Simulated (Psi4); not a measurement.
# NF3 (nitrogen trifluoride): a chain of runs

We compute a geometry optimisation (BLYP-D3(BJ)/6-311G**), then the harmonic vibrations of NF3 (nitrogen trifluoride). Input form: an ASE script.

The calculation is run with Psi4 1.11.

**Experimental background.**

From NIST CCCBDB, for the gas: dipole moment 0.23 D.

The results are compared with them further down.

## (1) The structure to begin with

The species is NF3 (4 atoms), meant as a singlet with charge 0. SMILES: `FN(F)F`. Geometry: relaxed at PBE0-D4/def2-TZVP. The run starts from this shape.

Bond lengths: F1–N2 1.360 Å, N2–F3 1.360 Å, N2–F4 1.360 Å. Angles: F1–N2–F3 102.1°, F1–N2–F4 102.1°, F3–N2–F4 102.1°.

## (2) A structure relaxation at BLYP-D3(BJ)/6-311G(d,p) (density fitting) (run 1)

f3n.xyz

```xyz
4
F3N
F      0.614010     0.000340     1.066930
N      0.353420    -0.074150    -0.266250
F     -0.636280    -1.006490    -0.312240
F     -0.331150     1.080310    -0.488440
```

run.py

```python
import numpy as np
from ase.calculators.psi4 import Psi4
from ase.io import read
from ase.optimize import BFGS

mol = read('f3n.xyz')
calc = Psi4(atoms=mol, method='blyp-d3(bj)', basis='6-311G**', memory='1600MB', num_threads=1, charge=0, multiplicity=1, label='calc')
mol.calc = calc

opt = BFGS(mol)
done = opt.run(fmax=0.05, steps=60)
print('converged:', done)
for s, p in zip(mol.symbols, mol.positions):
    print(f'{s:2s} {p[0]:12.6f} {p[1]:12.6f} {p[2]:12.6f}')
```

Run with:

```
$ python run.py
```

calc.dat:

```text
[...]
  Running in c1 symmetry.
[...]
  Nuclear repulsion =  128.734117402540562
[...]
  Multiplicity = 1
[...]
  Nalpha       = 17
  Nbeta        = 17
[...]
    Number of basis functions: 72
[...]
   @DF-RKS iter   1:  -354.10172442676549   -3.08025e-01   7.41782e-03 DIIS/ADIIS
[...]
   @DF-RKS iter  10:  -354.17740442932262   -3.18323e-12   1.25250e-09 DIIS
[...]
    Orbital Energies [Eh]
    ---------------------
    Doubly Occupied:
       1A    -24.336651     2A    -24.336629     3A    -24.336601
       4A    -14.281936     5A     -1.230896     6A     -1.122401
       7A     -1.122377     8A     -0.747573     9A     -0.556508
      10A     -0.556501    11A     -0.496327    12A     -0.413971
      13A     -0.413947    14A     -0.377048    15A     -0.377042
      16A     -0.363065    17A     -0.312492
[...]
  @DF-RKS Final Energy:  -354.17740442932262
   => Energetics <=
    Nuclear Repulsion Energy =            128.7341174025405621
    One-Electron Energy =                -747.6828589065613642
    Two-Electron Energy =                 302.8868738302307406
    DFT Exchange-Correlation Energy =     -38.1131901150034835
    Empirical Dispersion Energy =          -0.0023466405291282
    VV10 Nonlocal Energy =                  0.0000000000000000
    Total Energy =                       -354.1774044293226211
[...]
 Multipole Moments:
 ------------------------------------------------------------------------------------
     Multipole            Electronic (a.u.)      Nuclear  (a.u.)        Total (a.u.)
 ------------------------------------------------------------------------------------
 L = 1.  Multiply by 2.5417464519 to convert [e a0] to [Debye]
 Dipole X            :         -0.2057687            0.2754427            0.0696739
 Dipole Y            :          0.0432651           -0.0578039           -0.0145388
 Dipole Z            :          0.1551769           -0.2075255           -0.0523486
 Magnitude           :                                                    0.0883527
[...]
  -Total Gradient:
     Atom            X                  Y                   Z
    ------   -----------------  -----------------  -----------------
       1        0.000065814330     0.000065258214     0.000078944169
       2        0.000106619291    -0.000011949034    -0.000087533614
       3       -0.000025892960    -0.000089272674    -0.000009490635
       4       -0.000057414160     0.000101008038     0.000040645076
[...]
```

On the terminal:

```text
Step     Time          Energy          fmax
BFGS:    0 hh:mm:ss    -9637.484712        2.314743
BFGS:    1 hh:mm:ss    -9637.636665        0.617439
BFGS:    2 hh:mm:ss    -9637.651986        0.294695
BFGS:    3 hh:mm:ss    -9637.657587        0.190046
BFGS:    4 hh:mm:ss    -9637.658007        0.055503
BFGS:    5 hh:mm:ss    -9637.658073        0.007120
converged: True
F      0.638627     0.000630     1.112547
N      0.371646    -0.077964    -0.280025
F     -0.664178    -1.048599    -0.324498
F     -0.346127     1.126057    -0.508070
```

Wall time 25 s (1 thread of Intel Xeon Platinum 8259CL at 2.50GHz (Skylake/Cascade Lake), shared host); peak memory 0.45 GiB.

The path in brief:

| step | energy from the first frame kept (eV) | largest force (eV/Å) |
| --- | --- | --- |
| 0 | 0.0000 | 2.3147 |
| 1 | -0.1520 | 0.6174 |
| 2 | -0.1673 | 0.2947 |
| 3 | -0.1729 | 0.1900 |
| 4 | -0.1733 | 0.0555 |
| 5 | -0.1734 | 0.0071 |

After the run. Bond lengths: F1–N2 1.420 Å, N2–F3 1.420 Å, N2–F4 1.420 Å. Angles: F1–N2–F3 101.9°, F1–N2–F4 101.9°, F3–N2–F4 101.9°.

## (3) Vibrational wavenumbers at BLYP-D3(BJ)/6-311G(d,p) (density fitting) (run 2)

f3n.sdf

```

     RDKit          3D

  4  3  0  0  0  0  0  0  0  0999 V2000
    0.6399    0.0003    1.1116 F   0  0  0  0  0  0  0  0  0  0  0  0
    0.3729   -0.0783   -0.2810 N   0  0  0  0  0  0  0  0  0  0  0  0
   -0.6629   -1.0489   -0.3255 F   0  0  0  0  0  0  0  0  0  0  0  0
   -0.3448    1.1258   -0.5090 F   0  0  0  0  0  0  0  0  0  0  0  0
  2  1  1  0
  3  2  1  0
  4  2  1  0
M  END
$$$$
```

f3n_ase.py

```python
import numpy as np
from ase.calculators.psi4 import Psi4
from ase.io import read
from ase.vibrations import Vibrations

mol = read('f3n.sdf')
calc = Psi4(atoms=mol, method='blyp-d3bj', basis='6-311G**', memory='1600MB', num_threads=1, charge=0, multiplicity=1, label='f3n')
mol.calc = calc

vib = Vibrations(mol, delta=0.01)
vib.run()
vib.summary()
```

Run with:

```
$ python f3n_ase.py
```

f3n.dat:

```text
[...]
  Running in c1 symmetry.
[...]
  Nuclear repulsion =  128.831365981578188
[...]
  Multiplicity = 1
[...]
  Nalpha       = 17
  Nbeta        = 17
[...]
    Number of basis functions: 72
[...]
   @DF-RKS iter   1:  -354.10166374166107   -3.06119e-01   7.42219e-03 ADIIS/DIIS
[...]
   @DF-RKS iter  11:  -354.17739708280254   -7.95808e-12   1.75457e-09 DIIS
[...]
    Orbital Energies [Eh]
    ---------------------
    Doubly Occupied:
       1A    -24.336800     2A    -24.336524     3A    -24.336228
       4A    -14.282016     5A     -1.231407     6A     -1.122674
       7A     -1.122087     8A     -0.747523     9A     -0.556752
      10A     -0.556390    11A     -0.496606    12A     -0.414274
      13A     -0.413809    14A     -0.377028    15A     -0.376604
      16A     -0.362848    17A     -0.312804
[...]
  @DF-RKS Final Energy:  -354.17739708280254
   => Energetics <=
    Nuclear Repulsion Energy =            128.8313659815781875
    One-Electron Energy =                -747.8758742416664518
    Two-Electron Energy =                 302.9836422523797523
    DFT Exchange-Correlation Energy =     -38.1141839179303901
    Empirical Dispersion Energy =          -0.0023471571636239
    VV10 Nonlocal Energy =                  0.0000000000000000
    Total Energy =                       -354.1773970828025426
[...]
 Multipole Moments:
 ------------------------------------------------------------------------------------
     Multipole            Electronic (a.u.)      Nuclear  (a.u.)        Total (a.u.)
 ------------------------------------------------------------------------------------
 L = 1.  Multiply by 2.5417464519 to convert [e a0] to [Debye]
 Dipole X            :         -0.2058128            0.2754212            0.0696084
 Dipole Y            :          0.0440886           -0.0578264           -0.0137378
 Dipole Z            :          0.1536004           -0.2093868           -0.0557864
 Magnitude           :                                                    0.0902562
[...]
  -Total Gradient:
     Atom            X                  Y                   Z
    ------   -----------------  -----------------  -----------------
       1       -0.000554267569     0.000824780651    -0.000102326223
       2        0.000352083336    -0.000498458898    -0.001044824709
       3       -0.000065040395     0.000110979798     0.000083821519
       4        0.000322014355    -0.000369265986     0.001081272230
[...]
```

The script printed:

```text
---------------------
  #    meV     cm^-1
---------------------
  0    5.9i     47.6i
  1    4.4i     35.9i
  2    3.0i     24.1i
  3    3.8      30.9
  4    4.5      36.1
  5    5.6      45.4
  6   53.2     429.0
  7   53.2     429.1
  8   71.2     574.6
  9   95.0     766.4
 10   95.1     767.0
 11  120.0     968.1
---------------------
Zero-point energy: 0.251 eV
```

Wall time 86 s (1 thread of Intel Xeon Platinum 8259CL at 2.50GHz (Skylake/Cascade Lake), shared host); peak memory 0.71 GiB.

## (4) Outcome

| quantity | value |
| --- | --- |
| run 1, BLYP-D3(BJ)/6-311G**: total energy at the end | -354.17740 Eh |
| run 1, BLYP-D3(BJ)/6-311G**: dipole moment | 0.22 D |
| run 1, BLYP-D3(BJ)/6-311G**: HOMO energy | -8.50 eV |
| run 1, BLYP-D3(BJ)/6-311G**: LUMO energy | -2.05 eV |
| run 1, BLYP-D3(BJ)/6-311G**: HOMO–LUMO gap | 6.45 eV |
| run 1, BLYP-D3(BJ)/6-311G**: dispersion energy | -6.16 kJ/mol |

The optimisation (run 1, BLYP-D3(BJ)/6-311G**) took 5 steps and changed the energy by -0.173 eV. The measured dipole moment is 0.23 D (NIST CCCBDB); the computed value is within 0.01 D.
